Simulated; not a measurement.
# AlCP (triplet): wB97M-V, B2PLYP over vertical spin and charge gaps, def2-QZVPP

How well do these functionals follow the top wave-function level for AlCP (triplet) over vertical spin and charge gaps?

Program: an electronic-structure code, Gaussian basis. Level of theory: def2-QZVPP, all electrons in the functionals, frozen cores in the correlation of double hybrids and RPA. These are calculated values, not measurements.

Plan: wB97M-V, B2PLYP, at charge 0, triplet; charge 0, singlet; charge 0, quintet; charge 1, doublet; charge 1, quartet.

2 further runs of the same task are left out: 2 set aside as unsound or not needed.

## 1. The system

The geometry is a PBE0/def2-TZVP stationary point (not a proven minimum).

3 atoms, charge 0, spin multiplicity 3.

Atoms are counted from 1 here; the program's logs count them from 0.

Bond lengths: Al1–C2 1.848 Å, C2–P3 1.569 Å. Angles: Al1–C2–P3 180.0°.

No dispersion term is added; wB97M-V holds VV10 nonlocal correlation.

The geometry shown and the zero of energy belong to the point charge 0, triplet. The yardstick, UCCSD(T), and other wave-function levels (R restricted, U unrestricted, valence and pair active spaces) come from earlier runs.

## 2. wB97M-V, charge 0, triplet

The input, in.yaml:

```yaml
crystal:
  periodic: [false, false, false]
  atoms:
    - {symbol: Al, position_ang: [0.000000, 0.000000, 1.754767]}
    - {symbol: C, position_ang: [0.000000, 0.000000, -0.092933]}
    - {symbol: P, position_ang: [0.000000, 0.000000, -1.661833]}
basis:
  gaussian: {orbitals: "def2-QZVPP.json"}
magnetization: {spin_polarized: true, initial_magnetization: 2}
hamiltonian: {xc: {name: wB97M-V}}
output: {orbitals: {seedname: orbitals}}
```

Run with:

```bash
$ dft run in.yaml --threads 1 --pin off --events-out ev --progress --plain --max-ram 2393MiB
```

The program printed:

```text
Functional definition: wB97M-V
  name "wB97M-V"
  cite "Mardirossian & Head-Gordon, J. Chem. Phys. 144, 214110 (2016) doi:10.1063/1.4952647"
  cite "Becke, J. Chem. Phys. 107, 8554 (1997) doi:10.1063/1.475007"
  cite "Vydrov & Van Voorhis, J. Chem. Phys. 133, 244103 (2010) doi:10.1063/1.3521275"
  # Of w^i u^j: cxij and so on, Table III.
  parameter omega = 0.3/bohr
  parameter cx = 0.15
  parameter cx01 = 1.007
  parameter cx10 = 0.259
  parameter css00 = 0.443
  parameter css04 = -1.437
  parameter css10 = -4.535
  parameter css20 = -3.390
  parameter css43 = 4.278
  parameter cos00 = 1.000
  parameter cos10 = 1.358
  parameter cos20 = 2.924
  parameter cos21 = -8.812
  parameter cos60 = -1.390
  parameter cos61 = 9.142
  parameter b = 6.0
  parameter c = 0.01
  gx(w, u) = 1 - cx + cx01*u + cx10*w
  gss(w, u) = css00 + css04*u^4 + css10*w + css20*w^2 + css43*w^4*u^3
  gos(w, u) = cos00 + cos10*w + (cos20 + cos21*u)*w^2 + (cos60 + cos61*u)*w^6
  exchange = spin_sum(e_x_unif_sr(omega)*gx(b97_w, b97_u_x)) + cx*exact_x_sr(omega) + exact_x_lr(omega)
  correlation = spin_sum(e_c_pw_mod_same_spin*gss(b97_w, b97_u_same))
      + integral(e_c_pw_mod_opposite_spin*gos(b97_w_opposite, b97_u_opposite)) + vv10(b, c)
867 factors; their error is unknown
192 factors; integrals over basis functions are off by at most 4.0e-5 eV
mean field evaluation 1: about -16910.6206 eV, gradient 3.8e1 eV
mean field evaluation 2: about -16902.5975 eV, gradient 5.0e1 eV
mean field evaluation 4: about -16918.3273 eV, gradient 1.4e0 eV
mean field evaluation 8: about -16918.4959 eV, gradient 1.4e-1 eV
mean field evaluation 16: about -16918.5067 eV, gradient 2.2e-3 eV
mean field -16918.50674906 eV, -621.7436552521 hartree, gradient 8.1e-5 eV, S^2 2.015118; 0 other end points of the search recorded, 0 dependent functions left out
reference -16918.50678982 eV, -621.7436567499 hartree; 18, 16 occupied and 179, 181 virtual orbitals, 867 factors
Total energy: -16918.50678982 eV, -621.7436567499 hartree
```

Wall time 14 s (1 thread of Intel Xeon 6975P-C, shared host); peak memory 0.6 GiB.

From the report: ⟨S²⟩ of the determinant 2.015 (pure triplet: 2.00).

## 3. wB97M-V, charge 0, singlet

in.yaml: that of step 2 with these lines changed.

```diff
@@ -8,3 +8,3 @@
   gaussian: {orbitals: "def2-QZVPP.json"}
-magnetization: {spin_polarized: true, initial_magnetization: 2}
+magnetization: {spin_polarized: true, initial_magnetization: 0}
 hamiltonian: {xc: {name: wB97M-V}}
```

Same command.

The program printed:

```text
Functional definition: wB97M-V
  name "wB97M-V"
  cite "Mardirossian & Head-Gordon, J. Chem. Phys. 144, 214110 (2016) doi:10.1063/1.4952647"
  cite "Becke, J. Chem. Phys. 107, 8554 (1997) doi:10.1063/1.475007"
  cite "Vydrov & Van Voorhis, J. Chem. Phys. 133, 244103 (2010) doi:10.1063/1.3521275"
  # Of w^i u^j: cxij and so on, Table III.
  parameter omega = 0.3/bohr
  parameter cx = 0.15
  parameter cx01 = 1.007
  parameter cx10 = 0.259
  parameter css00 = 0.443
  parameter css04 = -1.437
  parameter css10 = -4.535
  parameter css20 = -3.390
  parameter css43 = 4.278
  parameter cos00 = 1.000
  parameter cos10 = 1.358
  parameter cos20 = 2.924
  parameter cos21 = -8.812
  parameter cos60 = -1.390
  parameter cos61 = 9.142
  parameter b = 6.0
  parameter c = 0.01
  gx(w, u) = 1 - cx + cx01*u + cx10*w
  gss(w, u) = css00 + css04*u^4 + css10*w + css20*w^2 + css43*w^4*u^3
  gos(w, u) = cos00 + cos10*w + (cos20 + cos21*u)*w^2 + (cos60 + cos61*u)*w^6
  exchange = spin_sum(e_x_unif_sr(omega)*gx(b97_w, b97_u_x)) + cx*exact_x_sr(omega) + exact_x_lr(omega)
  correlation = spin_sum(e_c_pw_mod_same_spin*gss(b97_w, b97_u_same))
      + integral(e_c_pw_mod_opposite_spin*gos(b97_w_opposite, b97_u_opposite)) + vv10(b, c)
867 factors; their error is unknown
192 factors; integrals over basis functions are off by at most 4.0e-5 eV
mean field evaluation 1: about -16913.9486 eV, gradient 3.8e1 eV
mean field evaluation 2: about -16906.5140 eV, gradient 5.0e1 eV
mean field evaluation 4: about -16920.6014 eV, gradient 1.5e0 eV
mean field evaluation 8: about -16920.6103 eV, gradient 1.4e-2 eV
mean field evaluation 16: about -16920.6207 eV, gradient 6.5e-5 eV
mean field -16920.62066546 eV, -621.8213402470 hartree, gradient 6.5e-5 eV, S^2 0.000000; 0 other end points of the search recorded, 0 dependent functions left out
reference -16920.62070511 eV, -621.8213417041 hartree; 17, 17 occupied and 180, 180 virtual orbitals, 867 factors
Total energy: -16920.62070511 eV, -621.8213417041 hartree
```

It took 11 s on 1 thread of Intel Xeon 6975P-C, shared host; peak memory 0.6 GiB.

From the report: ⟨S²⟩ of the determinant 0.000 (pure singlet: 0.00).

From charge 0, triplet: -2.114 eV.

## 4. wB97M-V, charge 0, quintet

in.yaml: that of step 3 with these lines changed.

```diff
@@ -8,3 +8,3 @@
   gaussian: {orbitals: "def2-QZVPP.json"}
-magnetization: {spin_polarized: true, initial_magnetization: 0}
+magnetization: {spin_polarized: true, initial_magnetization: 4}
 hamiltonian: {xc: {name: wB97M-V}}
```

The command is unchanged.

The program printed:

```text
Functional definition: wB97M-V
  name "wB97M-V"
  cite "Mardirossian & Head-Gordon, J. Chem. Phys. 144, 214110 (2016) doi:10.1063/1.4952647"
  cite "Becke, J. Chem. Phys. 107, 8554 (1997) doi:10.1063/1.475007"
  cite "Vydrov & Van Voorhis, J. Chem. Phys. 133, 244103 (2010) doi:10.1063/1.3521275"
  # Of w^i u^j: cxij and so on, Table III.
  parameter omega = 0.3/bohr
  parameter cx = 0.15
  parameter cx01 = 1.007
  parameter cx10 = 0.259
  parameter css00 = 0.443
  parameter css04 = -1.437
  parameter css10 = -4.535
  parameter css20 = -3.390
  parameter css43 = 4.278
  parameter cos00 = 1.000
  parameter cos10 = 1.358
  parameter cos20 = 2.924
  parameter cos21 = -8.812
  parameter cos60 = -1.390
  parameter cos61 = 9.142
  parameter b = 6.0
  parameter c = 0.01
  gx(w, u) = 1 - cx + cx01*u + cx10*w
  gss(w, u) = css00 + css04*u^4 + css10*w + css20*w^2 + css43*w^4*u^3
  gos(w, u) = cos00 + cos10*w + (cos20 + cos21*u)*w^2 + (cos60 + cos61*u)*w^6
  exchange = spin_sum(e_x_unif_sr(omega)*gx(b97_w, b97_u_x)) + cx*exact_x_sr(omega) + exact_x_lr(omega)
  correlation = spin_sum(e_c_pw_mod_same_spin*gss(b97_w, b97_u_same))
      + integral(e_c_pw_mod_opposite_spin*gos(b97_w_opposite, b97_u_opposite)) + vv10(b, c)
867 factors; their error is unknown
192 factors; integrals over basis functions are off by at most 4.0e-5 eV
mean field evaluation 1: about -16909.7841 eV, gradient 3.1e1 eV
mean field evaluation 2: about -16904.5453 eV, gradient 4.1e1 eV
mean field evaluation 4: about -16915.4412 eV, gradient 1.4e0 eV
mean field evaluation 8: about -16915.5624 eV, gradient 1.2e-1 eV
mean field evaluation 16: about -16915.5732 eV, gradient 5.2e-3 eV
mean field evaluation 32: about -16915.5611 eV, gradient 5.7e-1 eV
mean field -16915.57322806 eV, -621.6358503438 hartree, gradient 3.4e-5 eV, S^2 6.011411; 3 other end points of the search recorded, 0 dependent functions left out
reference -16915.57326818 eV, -621.6358518184 hartree; 19, 15 occupied and 178, 182 virtual orbitals, 867 factors
Total energy: -16915.57326818 eV, -621.6358518184 hartree
```

Run time: 29 s. Hardware: 1 thread of Intel Xeon 6975P-C, shared host; peak memory 0.62 GiB.

From the report: ⟨S²⟩ of the determinant 6.011 (pure quintet: 6.00).

From charge 0, triplet: +2.934 eV.

## 5. wB97M-V, charge 1, doublet

in.yaml: that of step 4 with these lines changed.

```diff
@@ -8,3 +8,4 @@
   gaussian: {orbitals: "def2-QZVPP.json"}
-magnetization: {spin_polarized: true, initial_magnetization: 4}
+total_charge: 1
+magnetization: {spin_polarized: true, initial_magnetization: 1}
 hamiltonian: {xc: {name: wB97M-V}}
```

Launched as before.

The program printed:

```text
Functional definition: wB97M-V
  name "wB97M-V"
  cite "Mardirossian & Head-Gordon, J. Chem. Phys. 144, 214110 (2016) doi:10.1063/1.4952647"
  cite "Becke, J. Chem. Phys. 107, 8554 (1997) doi:10.1063/1.475007"
  cite "Vydrov & Van Voorhis, J. Chem. Phys. 133, 244103 (2010) doi:10.1063/1.3521275"
  # Of w^i u^j: cxij and so on, Table III.
  parameter omega = 0.3/bohr
  parameter cx = 0.15
  parameter cx01 = 1.007
  parameter cx10 = 0.259
  parameter css00 = 0.443
  parameter css04 = -1.437
  parameter css10 = -4.535
  parameter css20 = -3.390
  parameter css43 = 4.278
  parameter cos00 = 1.000
  parameter cos10 = 1.358
  parameter cos20 = 2.924
  parameter cos21 = -8.812
  parameter cos60 = -1.390
  parameter cos61 = 9.142
  parameter b = 6.0
  parameter c = 0.01
  gx(w, u) = 1 - cx + cx01*u + cx10*w
  gss(w, u) = css00 + css04*u^4 + css10*w + css20*w^2 + css43*w^4*u^3
  gos(w, u) = cos00 + cos10*w + (cos20 + cos21*u)*w^2 + (cos60 + cos61*u)*w^6
  exchange = spin_sum(e_x_unif_sr(omega)*gx(b97_w, b97_u_x)) + cx*exact_x_sr(omega) + exact_x_lr(omega)
  correlation = spin_sum(e_c_pw_mod_same_spin*gss(b97_w, b97_u_same))
      + integral(e_c_pw_mod_opposite_spin*gos(b97_w_opposite, b97_u_opposite)) + vv10(b, c)
867 factors; their error is unknown
192 factors; integrals over basis functions are off by at most 4.0e-5 eV
mean field evaluation 1: about -16897.6594 eV, gradient 5.7e1 eV
mean field evaluation 2: about -16883.2050 eV, gradient 6.9e1 eV
mean field evaluation 4: about -16912.3897 eV, gradient 4.3e0 eV
mean field evaluation 8: about -16912.4889 eV, gradient 1.2e-1 eV
mean field evaluation 16: about -16912.5002 eV, gradient 1.2e-3 eV
mean field -16912.50017680 eV, -621.5229177930 hartree, gradient 3.9e-5 eV, S^2 0.755318; 0 other end points of the search recorded, 0 dependent functions left out
reference -16912.50022067 eV, -621.5229194051 hartree; 17, 16 occupied and 180, 181 virtual orbitals, 867 factors
Total energy: -16912.50022067 eV, -621.5229194051 hartree
```

It took 11 s on 1 thread of Intel Xeon 6975P-C, shared host; peak memory 0.6 GiB.

From the report: ⟨S²⟩ of the determinant 0.755 (pure doublet: 0.75).

From charge 0, triplet: +6.007 eV.

## 6. wB97M-V, charge 1, quartet

in.yaml: that of step 5 with these lines changed.

```diff
@@ -9,3 +9,3 @@
 total_charge: 1
-magnetization: {spin_polarized: true, initial_magnetization: 1}
+magnetization: {spin_polarized: true, initial_magnetization: 3}
 hamiltonian: {xc: {name: wB97M-V}}
```

Same command.

The program printed:

```text
Functional definition: wB97M-V
  name "wB97M-V"
  cite "Mardirossian & Head-Gordon, J. Chem. Phys. 144, 214110 (2016) doi:10.1063/1.4952647"
  cite "Becke, J. Chem. Phys. 107, 8554 (1997) doi:10.1063/1.475007"
  cite "Vydrov & Van Voorhis, J. Chem. Phys. 133, 244103 (2010) doi:10.1063/1.3521275"
  # Of w^i u^j: cxij and so on, Table III.
  parameter omega = 0.3/bohr
  parameter cx = 0.15
  parameter cx01 = 1.007
  parameter cx10 = 0.259
  parameter css00 = 0.443
  parameter css04 = -1.437
  parameter css10 = -4.535
  parameter css20 = -3.390
  parameter css43 = 4.278
  parameter cos00 = 1.000
  parameter cos10 = 1.358
  parameter cos20 = 2.924
  parameter cos21 = -8.812
  parameter cos60 = -1.390
  parameter cos61 = 9.142
  parameter b = 6.0
  parameter c = 0.01
  gx(w, u) = 1 - cx + cx01*u + cx10*w
  gss(w, u) = css00 + css04*u^4 + css10*w + css20*w^2 + css43*w^4*u^3
  gos(w, u) = cos00 + cos10*w + (cos20 + cos21*u)*w^2 + (cos60 + cos61*u)*w^6
  exchange = spin_sum(e_x_unif_sr(omega)*gx(b97_w, b97_u_x)) + cx*exact_x_sr(omega) + exact_x_lr(omega)
  correlation = spin_sum(e_c_pw_mod_same_spin*gss(b97_w, b97_u_same))
      + integral(e_c_pw_mod_opposite_spin*gos(b97_w_opposite, b97_u_opposite)) + vv10(b, c)
867 factors; their error is unknown
192 factors; integrals over basis functions are off by at most 4.0e-5 eV
mean field evaluation 1: about -16890.5747 eV, gradient 6.0e1 eV
mean field evaluation 2: about -16869.2364 eV, gradient 7.7e1 eV
mean field evaluation 4: about -16907.3219 eV, gradient 3.5e0 eV
mean field evaluation 8: about -16907.4388 eV, gradient 1.1e-1 eV
mean field evaluation 16: about -16907.4498 eV, gradient 1.2e-2 eV
mean field evaluation 32: about -16907.4496 eV, gradient 1.2e-1 eV
mean field -16909.42709356 eV, -621.4099840669 hartree, gradient 2.4e-5 eV, S^2 3.756477; 3 other end points of the search recorded, 0 dependent functions left out
reference -16909.42713871 eV, -621.4099857263 hartree; 18, 15 occupied and 179, 182 virtual orbitals, 867 factors
Total energy: -16909.42713871 eV, -621.4099857263 hartree
```

Wall time 40 s (1 thread of Intel Xeon 6975P-C, shared host); peak memory 0.79 GiB.

From the report: ⟨S²⟩ of the determinant 3.756 (pure quartet: 3.75).

From charge 0, triplet: +9.080 eV.

[end of part 1 of 2]
